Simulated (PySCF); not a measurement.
# P2 (diphosphorus): SVWN5/def2-TZVPPD

What is the vertical ionisation energy of P2 (diphosphorus) at SVWN5/def2-TZVPPD? 

The calculation is run with PySCF 2.14.0.

1 further run of the same task is left out (set aside as unsound or not needed).

**Measured values to compare with.**

NIST CCCBDB quotes, for the gas: vertical ionisation energy 10.62 eV.

How close the calculation comes is told below.

## (1) The system as given

The species is P2 (2 atoms), meant as a singlet with charge 0. As SMILES, `P#P`. Geometry: the measured bond length.

Bond lengths: P1–P2 1.893 Å.

## (2) A single-point energy at SVWN5/def2-TZVPPD

File start.xyz:

```xyz
2
P2
P      0.000000     0.000000     0.000000
P      0.000000     0.000000     1.893400
```

File run.py:

```python
from pyscf import gto, dft

mol = gto.M(
    atom='start.xyz',
    max_memory=1860,
    basis='def2-tzvppd',
    verbose=3,
    charge=0,
)

mf = dft.RKS(mol)
mf.xc = 'svwn'
mf.grids.level = 5
mf.conv_tol = 1e-10
mf.kernel()
if not mf.converged:
    mf = mf.newton().run(mf.mo_coeff, mf.mo_occ)

etot = mf.e_tot
print(f'total energy: {etot:.8f} hartree')
```

Launch:

```sh
$ OMP_NUM_THREADS=1 python run.py
```

Output:

```text
converged SCF energy = -680.208149545578
total energy: -680.20814955 hartree
```

It took 4.2 s on 1 thread of Intel Xeon Platinum 8259CL at 2.50GHz (Skylake/Cascade Lake), shared host; peak memory 0.31 GiB.

## (3) The doublet cation at the same level

File input.py:

```python
from pyscf import gto, dft

mol = gto.M(
    atom='''
P      0.000000     0.000000     0.000000
P      0.000000     0.000000     1.893400
''',
    charge=1,
    basis='def2-tzvppd',
    spin=1,
    max_memory=1860,
    verbose=4,
)

calc0 = dft.UKS(mol)
calc0.xc = 'svwn'
calc0.grids.level = 5
calc0.conv_tol = 1e-10
calc0.kernel()
if not calc0.converged:
    calc0 = calc0.newton().run(calc0.mo_coeff, calc0.mo_occ)

etot = calc0.e_tot
print('Final energy', etot)
```

Launch:

```sh
$ OMP_NUM_THREADS=1 python input.py
```

Output:

```text
PySCF version 2.14.0

[INPUT] num. atoms = 2
[INPUT] num. electrons = 29
[INPUT] charge = 1
[INPUT] spin (= nelec alpha-beta = 2S) = 1
[INPUT] symmetry False subgroup None
[INPUT] Mole.unit = angstrom
[INPUT] Symbol           X                Y                Z      unit          X                Y                Z       unit  Magmom
[INPUT]  1 P      0.000000000000   0.000000000000   0.000000000000 AA    0.000000000000   0.000000000000   0.000000000000 Bohr   0.0
[INPUT]  2 P      0.000000000000   0.000000000000   1.893400000000 AA    0.000000000000   0.000000000000   3.578007444251 Bohr   0.0

nuclear repulsion = 62.8841620666526
number of shells = 32
number of NR pGTOs = 138
number of NR cGTOs = 96
basis = def2-tzvppd
ecp = {}

******** <class 'pyscf.dft.uks.UKS'> ********
method = UKS
initial guess = minao
damping factor = 0
level_shift factor = 0
DIIS = <class 'pyscf.scf.diis.CDIIS'>
diis_start_cycle = 1
diis_space = 8
diis_damp = 0
SCF conv_tol = 1e-10
SCF conv_tol_grad = None
SCF max_cycles = 50
direct_scf = True
direct_scf_tol = 1e-13
number electrons alpha = 15  beta = 14
XC library pyscf.dft.libxc version 7.0.0
    S. Lehtola, C. Steigemann, M. J.T. Oliveira, and M. A.L. Marques.,  SoftwareX 7, 1–5 (2018)
XC functionals = svwn
    P. A. M. Dirac.,  Math. Proc. Cambridge Philos. Soc. 26, 376 (1930)
    F. Bloch.,  Z. Phys. 57, 545 (1929)
    S. H. Vosko, L. Wilk, and M. Nusair.,  Can. J. Phys. 58, 1200 (1980)
radial grids:
    Treutler-Ahlrichs [JCP 102, 346 (1995); DOI:10.1063/1.469408] (M4) radial grids

becke partition: Becke, JCP 88, 2547 (1988); DOI:10.1063/1.454033
pruning grids: <function nwchem_prune>
grids dens level: 5
symmetrized grids: False
atomic radii adjust function: <function treutler_atomic_radii_adjust>
small_rho_cutoff = 0
Set gradient conv threshold to 1e-05
tot grids = 87176
init E= -680.298453204153
[... the frontier-level lines of each cycle are left out ...]


cycle= 1 E= -679.797173782731  delta_E= 0.501  |g|= 0.215  |ddm|= 0.979
cycle= 2 E= -679.806531359203  delta_E= -0.00936  |g|= 0.148  |ddm|=  0.7



cycle= 3 E= -679.812013366915  delta_E= -0.00548  |g|= 0.0482  |ddm|= 0.638



cycle= 4 E= -679.80190077167  delta_E= 0.0101  |g|= 0.116  |ddm|= 0.772



cycle= 5 E= -679.811677763107  delta_E= -0.00978  |g|= 0.0521  |ddm|= 0.771



cycle= 6 E= -679.812789497359  delta_E= -0.00111  |g|= 0.0341  |ddm|= 0.619



cycle= 7 E= -679.813051124142  delta_E= -0.000262  |g|= 0.0286  |ddm|= 0.00749



cycle= 8 E= -679.812975266695  delta_E= 7.59e-05  |g|= 0.0304  |ddm|= 0.236



cycle= 9 E= -679.813275084185  delta_E= -0.0003  |g|= 0.0228  |ddm|= 0.275



cycle= 10 E= -679.813341199673  delta_E= -6.61e-05  |g|= 0.0208  |ddm|= 0.0367



cycle= 11 E= -679.813579719987  delta_E= -0.000239  |g|= 0.0106  |ddm|= 0.0147



cycle= 12 E= -679.81365716336  delta_E= -7.74e-05  |g|= 0.00296  |ddm|= 0.0135



cycle= 13 E= -679.813663234812  delta_E= -6.07e-06  |g|= 0.000775  |ddm|= 0.00232



cycle= 14 E= -679.813663553909  delta_E= -3.19e-07  |g|= 0.000428  |ddm|= 0.00342



cycle= 15 E= -679.813663659481  delta_E= -1.06e-07  |g|= 0.000177  |ddm|= 0.0034



cycle= 16 E= -679.813663682169  delta_E= -2.27e-08  |g|= 2.96e-05  |ddm|= 0.000296



cycle= 17 E= -679.813663682815  delta_E= -6.46e-10  |g|= 3.64e-06  |ddm|= 3.5e-05



cycle= 18 E= -679.813663682774  delta_E= 4.12e-11  |g|= 8.17e-06  |ddm|= 9.39e-05



Extra cycle  E= -679.813663663581  delta_E= 1.92e-08  |g|= 0.000161  |ddm|= 0.00135
SCF not converged.
SCF energy = -679.813663663581 after 50 cycles  <S^2> = 0.75154583  2S+1 = 2.0015452

******** <class 'pyscf.soscf.newton_ah.SecondOrderUKS'> ********
method = SecondOrderUKS
initial guess = minao
damping factor = 0
level_shift factor = 0
DIIS = <class 'pyscf.scf.diis.CDIIS'>
diis_start_cycle = 1
diis_space = 8
diis_damp = 0
SCF conv_tol = 1e-10
SCF conv_tol_grad = None
SCF max_cycles = 50
direct_scf = True
direct_scf_tol = 1e-13
number electrons alpha = 15  beta = 14
XC library pyscf.dft.libxc version 7.0.0
    S. Lehtola, C. Steigemann, M. J.T. Oliveira, and M. A.L. Marques.,  SoftwareX 7, 1–5 (2018)
XC functionals = svwn
    P. A. M. Dirac.,  Math. Proc. Cambridge Philos. Soc. 26, 376 (1930)
    F. Bloch.,  Z. Phys. 57, 545 (1929)
    S. H. Vosko, L. Wilk, and M. Nusair.,  Can. J. Phys. 58, 1200 (1980)
radial grids:
    Treutler-Ahlrichs [JCP 102, 346 (1995); DOI:10.1063/1.469408] (M4) radial grids

becke partition: Becke, JCP 88, 2547 (1988); DOI:10.1063/1.454033
pruning grids: <function nwchem_prune>
grids dens level: 5
symmetrized grids: False
atomic radii adjust function: <function treutler_atomic_radii_adjust>
small_rho_cutoff = 0
******** <class 'pyscf.dft.uks.UKS'> Newton solver flags ********
SCF tol = 1e-10
conv_tol_grad = None
max. SCF cycles = 50
direct_scf = True
direct_scf_tol = 1e-13
max_cycle_inner = 12
max_stepsize = 0.05
ah_start_tol = 1e+09
ah_level_shift = 0
ah_conv_tol = 1e-12
ah_lindep = 1e-14
ah_start_cycle = 1
ah_max_cycle = 40
ah_grad_trust_region = 2.5
kf_interval = 4
kf_trust_region = 5
canonicalization = True
Set conv_tol_grad to 1e-05



Initial guess E= -679.813663663581  |g|= 0.000161024
macro= 0  E= -679.813663682824  delta_E= -1.92426e-08  |g|= 0.000161024  1 KF 3 JK
macro= 1  E= -679.813663682821  delta_E= 2.27374e-12  |g|= 1.09395e-06  1 KF 2 JK
Canonicalize SCF orbitals
macro X = 2  E=-679.813663682821  |g|= 1.09395e-06  total 3 KF 8 JK
converged SCF energy = -679.813663682821  <S^2> = 0.75154583  2S+1 = 2.0015452
Final energy -679.8136636828212
```

Run time: 12 s. Hardware: 1 thread of Intel Xeon Platinum 8259CL at 2.50GHz (Skylake/Cascade Lake), shared host; peak memory 0.33 GiB.

## (4) What came out

At SVWN5/def2-TZVPPD:

| quantity | value |
| --- | --- |
| singlet P2: total energy | -680.20815 Eh |
| singlet P2: dipole moment | 0.00 D |
| singlet P2: HOMO energy | -7.23 eV |
| singlet P2: LUMO energy | -3.53 eV |
| singlet P2: HOMO–LUMO gap | 3.70 eV |
| doublet cation: total energy | -679.81366 Eh |
| doublet cation: HOMO energy (highest over α and β) | -14.29 eV |
| doublet cation: LUMO energy (lowest over α and β) | -14.28 eV |
| doublet cation: ⟨S²⟩ | 0.752 |
| vertical ionisation energy (to the doublet cation) | 10.735 eV |

What this shows: Removing an electron at fixed nuclei costs 10.73 eV (1036 kJ/mol). −ε(HOMO) before ionisation, 7.23 eV, is 3.50 eV below this ionisation energy. The measured vertical value is 10.62 eV (NIST CCCBDB): this level is 0.11 eV (1.1 %) too high.
